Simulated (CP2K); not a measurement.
**TASK/TZV2P-MOLOPT-GTH (core potential, hirshfeld iterated yes, ngrids 4) run of SO2 (sulfur dioxide)**

Aim: the energy difference between two shapes of SO2 (sulfur dioxide) at TASK/TZV2P-MOLOPT-GTH (core potential, hirshfeld iterated yes, ngrids 4), from 2 runs. 

The results are computed with CP2K 2026.2.

1 further run of the same task is left out (set aside as unsound or not needed). Runs told in other sessions of the task aren't counted.

**What is known from experiment.**

In its ground state SO$_2$ is a bent molecule with two equivalent, short S–O bonds of multiple-bond character, whose motions are a symmetric stretch $\nu_1$, a bend $\nu_2$ and an antisymmetric stretch $\nu_3$.

For the ground state, FTIR absorption of 1000 µL/L SO$_2$ in SF$_6$ at about atmospheric pressure has its characteristic peak at $1360$ cm$^{-1}$ [2]. The source calls this the symmetrical stretch [2], but the position is that of $\nu_3$; $\nu_1$ lies well below it. The monomer in its stable site in solid argon at 10 K has $\nu_3$ at $1355.0$ cm$^{-1}$ [3], and the small difference may come from the matrix.

Most of the values here are for the excited $\tilde{C}\,^1B_2$ state. Its 0–0 origin, from rotationally resolved UV spectra of earlier work, is $42573.450 \pm 0.004$ cm$^{-1}$ (uncertainties for this state are $2\sigma$) [1]. This origin includes the change in zero-point energy, which puts it roughly 700 cm$^{-1}$ below the difference between the potential minima. The same earlier work gives $\nu_2 = 377.483 \pm 0.004$ cm$^{-1}$, and a Coriolis-deperturbed fit based on earlier data gives $\nu_1 = 960.047 \pm 0.019$ cm$^{-1}$ [1].

IR-UV double resonance fluorescence in a supersonic jet places the $\nu_3$ fundamental at $212.576 \pm 0.006$ cm$^{-1}$ and the deperturbed levels $(0,0,3)$ and $(0,0,5)$ at $890.943 \pm 0.011$ and $1595.795 \pm 0.013$ cm$^{-1}$ [1]. The step from one to three quanta is thus 678 cm$^{-1}$, more than three times the fundamental, so no harmonic ladder describes this mode. Combination levels include $(0,1,1)$ at $582.196 \pm 0.010$ cm$^{-1}$, also deperturbed, and $(1,0,1)$ at $1261.311 \pm 0.007$ cm$^{-1}$ [1].

The effective rotational constants of the $\tilde{C}$ zero-point level, again from earlier work, are $A = 1.15050 \pm 0.00009$, $B = 0.34751 \pm 0.00005$ and $C = 0.26537 \pm 0.00004$ cm$^{-1}$ [1]. With one quantum of $\nu_3$ they become $1.1474 \pm 0.0016$, $0.3444 \pm 0.0005$ and $0.2614 \pm 0.0004$ cm$^{-1}$ [1].

In the absorption band between 190 and 220 nm, trace SO$_2$ in SF$_6$ has a peak at $205.79$ nm, located from the common zero of first-derivative spectra taken with an excimer lamp [4]. It is a single vibronic feature and not a vertical excitation energy.

Double ionisation of an effusive jet by $40.81$ eV photons, followed by electron and ion coincidences, yields O$_2^+$ + S$^+$ with an onset at about $35.3$ eV and peak intensity at about $36.2$ eV [5]. The channel arises from dication states in the region of $^3B_1$, $^1B_1$ and $^1B_2$, and its onset is well above the thermodynamic threshold for ground-state products [5].

Sources

[1] "Observation of b$_2$ symmetry vibrational levels of the SO$_2$ $\tilde{\mbox{C}}$ $^1$B$_2$ state: Vibrational level staggering, Coriolis interactions, and rotation-vibration constants" (2016, arXiv:1604.06817)
[2] "Electrochemical and Infrared Absorption Spectroscopy Detection of SF6 Decomposition Products" (2017, doi:10.3390/s17112627)
[3] "Structure and IR Spectroscopic Properties of HNCO Complexes with SO2 Isolated in Solid Argon" (2021, doi:10.3390/molecules26216441)
[4] "Application of Excimer Lamp in Quantitative Detection of SF6 Decomposition Component SO2" (2021, doi:10.3390/s21248165)
[5] "Abiotic molecular oxygen production -- ionic pathway from sulphur dioxide" (2021, arXiv:2108.12672)

The runs below aren't set against these values.

## (1) The structure to begin with

SO2: 3 atoms, total charge 0, spin state singlet. SMILES: `O=S=O`. Geometry: relaxed at PBE0-D4/def2-TZVP.

Bond lengths: O1–S2 1.431 Å, S2–O3 1.431 Å. Angles: O1–S2–O3 118.9°.

## (2) The charge distribution at TASK/TZV2P-MOLOPT-GTH (core potential, hirshfeld iterated yes, ngrids 4)

The input, molecule.xyz:

```xyz
3

O     -0.974420     0.645900    -0.459510
S      0.269520     0.357380     0.186790
O      0.704900    -1.003280     0.272720
```

The input, molecule.inp:

```
&force_eval
  method Quickstep
  &dft
    basis_set_file_name BASIS_MOLOPT
    potential_file_name POTENTIAL_UZH
    &qs
      method GPW
      eps_default 1.0E-10
    &end
    &mgrid
      cutoff 600
      rel_cutoff 50
      ngrids 4
    &end
    # no periodic images
    &poisson
      periodic NONE
      poisson_solver MULTIPOLE
    &end
    &scf
      scf_guess ATOMIC
      eps_scf 1.0E-06
      max_scf 100
      added_mos 10
      &diagonalization
        algorithm STANDARD
      &end
      &mixing
        method BROYDEN_MIXING
        alpha 0.3
        nbuffer 8
      &end
    &end
    # functional
    &xc
      &xc_functional
        &mgga_x_task
        &end
        &lda_c_pw
        &end
      &end
    &end
    &localize
      method CRAZY
      operator BERRY
      eps_localization 1.0E-5
      &print
        &wannier_centers
          ions+centers T
          filename =centres.xyz
        &end
        &wannier_spreads
          filename =spreads.txt
        &end
      &end
    &end
    # extra output
    &print
      &moments
        periodic F
        reference COM
        max_moment 1
      &end
      &mo ON
        energies T
        occupation_numbers T
        ndigits 6
        &each
          qs_scf 0
        &end
        add_last NUMERIC
      &end
      &hirshfeld ON
        self_consistent T
        shape_function DENSITY
      &end
      &voronoi ON
        filename =voronoi.txt
      &end
      &e_density_cube
        stride 2 2 2
      &end
      &elf_cube
        stride 2 2 2
      &end
      &v_hartree_cube
        stride 2 2 2
      &end
    &end
  &end
  # structure
  &subsys
    &cell
      abc 8.7 8.6 7.7
      periodic NONE
    &end
    &topology
      coord_file_name molecule.xyz
      coord_file_format XYZ
      &center_coordinates
      &end
    &end
    &kind O
      basis_set TZV2P-MOLOPT-GTH-q6
      potential GTH-SCAN-q6
    &end
    &kind S
      basis_set TZV2P-MOLOPT-GTH-q6
      potential GTH-SCAN-q6
    &end
  &end
  &print
    &forces ON
    &end
  &end
&end

&global
  project molecule
  run_type ENERGY_FORCE
  print_level MEDIUM
&end
```

Started as:

```bash
$ OMP_NUM_THREADS=1 cp2k.psmp -i molecule.inp > molecule.out 2>&1
```

Output:

```text
CP2K| version string:                                       CP2K version 2026.2
[...]
 GLOBAL| Method name                                                        CP2K
[...]
 GLOBAL| Run type                                                   ENERGY_FORCE
[...]
 DFT| Spin restricted Kohn-Sham (RKS) calculation                            RKS
 DFT| Multiplicity                                                             1
[...]
 DFT| Charge                                                                   0
[...]
 FUNCTIONAL| LDA_C_PW:
[...]
 FUNCTIONAL| MGGA_X_TASK:
[...]
 QS| Method:                                                                 GPW
[...]
 QS| Density cutoff [a.u.]:                                                300.0
[...]
 QS| Relative density cutoff [a.u.]:                                        25.0
[...]
                             - Atoms:                                          3
[...]
                             - Spherical basis functions:                     66
[...]
 Number of electrons:                                                         18
[...]
     1 NoMix/Diag. 0.30E+00    1.7     0.68501014       -42.4781892711 -4.25E+01
[...]
    21 Broy./Diag. 0.30E+00    2.2     0.00000070       -42.3810592943  2.31E-06
  *** SCF run converged in    21 steps ***
[...]
  Overlap energy of the core charge distribution:               0.00000038471147
  Self energy of the core charge distribution:               -109.14682913309765
  Core Hamiltonian energy:                                     29.41700829104846
  Hartree energy:                                              46.81623393649640
  Exchange-correlation energy:                                 -9.46747277343391
  Total energy:                                               -42.38105929427523
[...]
                     Mulliken Population Analysis
 #  Atom  Element  Kind  Atomic population                           Net charge
       1     O        1          6.340016                             -0.340016
       2     S        2          5.320599                              0.679401
       3     O        1          6.339385                             -0.339385
 # Total charge                             18.000000                 -0.000000
[...]
  Dipole moment [Debye]
    X=  0.8498762E+00 Y=  0.1128036E+01 Z=  0.5922508E+00  Total=      1.5315074
[...]
 ENERGY| Total FORCE_EVAL ( QS ) energy [hartree]            -42.381059219593553
 FORCES| Atomic forces [hartree/bohr]
 FORCES|   Atom     x               y               z               |f|
 FORCES|      1 -1.78456188E-02  5.70432742E-03 -1.00866164E-02   2.12778122E-02
 FORCES|      2  9.56335531E-03  1.26584148E-02  6.65660050E-03   1.72047540E-02
 FORCES|      3  8.31052759E-03 -1.83255555E-02  3.48647092E-03   2.04217123E-02
 FORCES| Sum     2.82641188E-05  3.71867586E-05  5.64550592E-05
 FORCES| Total atomic force                                       7.32727039E-05
[...]
```

It also wrote centres.xyz:

```text
12
 Particles+Wannier centers. Iteration:1_0
  O         3.5103400000        5.1245900000        3.4838850000
  S         4.7542800000        4.8360700000        4.1301850000
  O         5.1896600000        3.4754100000        4.2161150000
  X        -3.6595526256       -3.3852261463       -3.3732535265
  X        -3.8217029432        3.8504018944       -3.3129818100
  X        -3.5747913353        3.8965603011       -3.7756840523
  X         4.0128080300       -3.5973221051        3.4423134219
  X        -3.2869695602        3.6521978139       -3.3496494025
  X         3.7608180199       -3.6446143365       -3.7960064554
  X        -3.5955379712        3.2163055394       -3.5543661636
  X         3.6272250254       -3.1988605259        3.5772393713
  X         3.3021832370       -3.6134144032        3.3608491514
```

It also wrote spreads.txt:

```text
9
1_0
     1      3.02785971      2.78884238
     2      2.29140333      2.15701229
     3      2.32034515      2.17702268
     4      2.29212347      2.15215232
     5      2.10089065      1.98803849
     6      2.29664751      2.15560875
     7      1.84923695      1.75782093
     8      2.11515985      1.99910910
     9      1.85259287      1.76261945
 Total    20.1462594924   18.9382263924
```

Run time: 47 s. Hardware: 1 thread of Arm Neoverse V1, shared host; peak memory 1.6 GiB.

Atomic charges (e):

| atom | Mulliken | Hirshfeld |
| --- | --- | --- |
| O1 | -0.340 | -0.342 |
| S2 | +0.679 | +0.684 |
| O3 | -0.339 | -0.342 |

## (3) The distorted shape at the same level

The input, molecule.xyz:

```xyz
3

O     -0.940441     0.567968    -0.430650
S      0.207115     0.301177     0.210336
O      0.760250    -1.088613     0.319873
```

The input, molecule.inp:

```
&GLOBAL
    PROJECT_NAME molecule
    RUN_TYPE ENERGY_FORCE
    PRINT_LEVEL MEDIUM
&END

&FORCE_EVAL
    METHOD QS
    &DFT
        BASIS_SET_FILE_NAME BASIS_MOLOPT
        POTENTIAL_FILE_NAME POTENTIAL_UZH
        &QS
            METHOD GPW
            EPS_DEFAULT 1.0E-10
        &END
        ! real-space grids
        &MGRID
            CUTOFF 600
            REL_CUTOFF 50
            NGRIDS 4
        &END
        ! cluster boundary conditions
        &POISSON
            PERIODIC NONE
            POISSON_SOLVER MULTIPOLE
        &END
        &SCF
            SCF_GUESS ATOMIC
            EPS_SCF 1.0E-06
            MAX_SCF 100
            ADDED_MOS 10
            &DIAGONALIZATION
                ALGORITHM STANDARD
            &END
            &MIXING
                METHOD BROYDEN_MIXING
                ALPHA 0.3
                NBUFFER 8
            &END
        &END
        ! functional
        &XC
            &XC_FUNCTIONAL
                &MGGA_X_TASK
                &END
                &LDA_C_PW
                &END
            &END
        &END
        &LOCALIZE
            METHOD CRAZY
            OPERATOR BERRY
            EPS_LOCALIZATION 1.0E-5
            ! extra output
            &PRINT
                &WANNIER_CENTERS
                    IONS+CENTERS T
                    FILENAME =centres.xyz
                &END
                &WANNIER_SPREADS
                    FILENAME =spreads.txt
                &END
            &END
        &END
        &PRINT
            &MOMENTS
                PERIODIC F
                REFERENCE COM
                MAX_MOMENT 1
            &END
            &MO ON
                ENERGIES T
                OCCUPATION_NUMBERS T
                NDIGITS 6
                &EACH
                    QS_SCF 0
                &END
                ADD_LAST NUMERIC
            &END
            &HIRSHFELD ON
                SELF_CONSISTENT T
                SHAPE_FUNCTION DENSITY
            &END
            &VORONOI ON
                FILENAME =voronoi.txt
            &END
            &E_DENSITY_CUBE
                STRIDE 2 2 2
            &END
            &ELF_CUBE
                STRIDE 2 2 2
            &END
            &V_HARTREE_CUBE
                STRIDE 2 2 2
            &END
        &END
    &END
    &SUBSYS
        &CELL
            ABC 8.7 8.7 7.8
            PERIODIC NONE
        &END
        &TOPOLOGY
            COORD_FILE_NAME molecule.xyz
            COORD_FILE_FORMAT XYZ
            &CENTER_COORDINATES
            &END
        &END
        &KIND O
            BASIS_SET TZV2P-MOLOPT-GTH-q6
            POTENTIAL GTH-SCAN-q6
        &END
        &KIND S
            BASIS_SET TZV2P-MOLOPT-GTH-q6
            POTENTIAL GTH-SCAN-q6
        &END
    &END
    ! extra output
    &PRINT
        &FORCES ON
        &END
    &END
&END
```

Started as:

```bash
$ OMP_NUM_THREADS=1 cp2k.psmp -i molecule.inp > molecule.out 2>&1
```

Output, shortened:

```text
CP2K| version string:                                       CP2K version 2026.2
[...]
 GLOBAL| Method name                                                        CP2K
[...]
 GLOBAL| Run type                                                   ENERGY_FORCE
[...]
 DFT| Spin restricted Kohn-Sham (RKS) calculation                            RKS
 DFT| Multiplicity                                                             1
[...]
 DFT| Charge                                                                   0
[...]
 FUNCTIONAL| LDA_C_PW:
[...]
 FUNCTIONAL| MGGA_X_TASK:
[...]
 QS| Method:                                                                 GPW
[...]
 QS| Density cutoff [a.u.]:                                                300.0
[...]
 QS| Relative density cutoff [a.u.]:                                        25.0
[...]
                             - Atoms:                                          3
[...]
                             - Spherical basis functions:                     66
[...]
 Number of electrons:                                                         18
[...]
     1 NoMix/Diag. 0.30E+00    2.0     0.66646378       -42.4750551924 -4.25E+01
[...]
    20 Broy./Diag. 0.30E+00    2.6     0.00000098       -42.3629699739 -1.10E-06
  *** SCF run converged in    20 steps ***
[...]
  Overlap energy of the core charge distribution:               0.00000157897709
  Self energy of the core charge distribution:               -109.14682913309765
  Core Hamiltonian energy:                                     29.53712230447921
  Hartree energy:                                              46.73717663170088
  Exchange-correlation energy:                                 -9.49044135593788
  Total energy:                                               -42.36296997387835
[...]
                     Mulliken Population Analysis
 #  Atom  Element  Kind  Atomic population                           Net charge
       1     O        1          6.247881                             -0.247881
       2     S        2          5.354084                              0.645916
       3     O        1          6.398036                             -0.398036
 # Total charge                             18.000000                 -0.000000
[...]
  Dipole moment [Debye]
    X=  0.1325398E+00 Y=  0.1516544E+01 Z=  0.3188932E+00  Total=      1.5553668
[...]
 ENERGY| Total FORCE_EVAL ( QS ) energy [hartree]            -42.362969084761573
[...]
```

It also wrote centres.xyz:

```text
12
 Particles+Wannier centers. Iteration:1_0
  O         3.4996545000        5.1782905000        3.5247385000
  S         4.6472105000        4.9114995000        4.1657245000
  O         5.2003455000        3.5217095000        4.2752615000
  X        -3.7704601498       -3.4176328038       -3.4087459830
  X        -3.8409180065        3.8993607335       -3.3639938191
  X        -3.5792741315        3.9662064833       -3.8106543339
  X         3.6818732892       -3.2761248316        3.6708254246
  X        -3.2760295851        3.6719532329       -3.3746267011
  X         3.6991342304       -3.7306937603       -3.8828436362
  X        -3.6095252392        3.2764106881       -3.6231604346
  X         3.9628523946       -3.6619375810        3.4702277070
  X         3.2573296567       -3.5709156280        3.3775434413
```

It also wrote spreads.txt:

```text
9
1_0
     1      3.04409297      2.80784570
     2      2.44386121      2.29381132
     3      2.47263421      2.31372194
     4      2.04341225      1.93694912
     5      2.09541361      1.98468939
     6      2.13681468      2.01797219
     7      1.92726093      1.82893345
     8      2.14178320      2.02213435
     9      1.69919303      1.62502923
 Total    20.0044660803   18.8310866883
```

Run time: 55 s. Hardware: 1 thread of Arm Neoverse V1, shared host; peak memory 1.7 GiB.

Atomic charges (e):

| atom | Mulliken | Hirshfeld |
| --- | --- | --- |
| O1 | -0.248 | -0.319 |
| S2 | +0.646 | +0.685 |
| O3 | -0.398 | -0.366 |

## (4) What came out

At TASK/TZV2P-MOLOPT-GTH (core potential, hirshfeld iterated yes, ngrids 4):

| quantity | value |
| --- | --- |
| first shape: total energy | -42.38106 Eh |
| first shape: dipole moment | 1.53 D |
| first shape: HOMO energy | -8.39 eV |
| first shape: LUMO energy | -4.22 eV |
| first shape: HOMO–LUMO gap | 4.18 eV |
| first shape: largest force on an atom | 1.094 eV/Å |
| distorted shape: total energy | -42.36297 Eh |
| distorted shape: dipole moment | 1.56 D |
| distorted shape: HOMO energy | -8.18 eV |
| distorted shape: LUMO energy | -4.05 eV |
| distorted shape: HOMO–LUMO gap | 4.13 eV |
| distorted shape: largest force on an atom | 10.824 eV/Å |
| energy change with the atoms displaced | 0.492 eV |

**Reading.** With the atoms displaced the energy rises by 0.49 eV (47.5 kJ/mol). The first shape isn't relaxed at this level, so the change isn't measured from a minimum. The largest force (first shape) is 1.09 eV/Å: the shape isn't a stationary point for this species at this level.
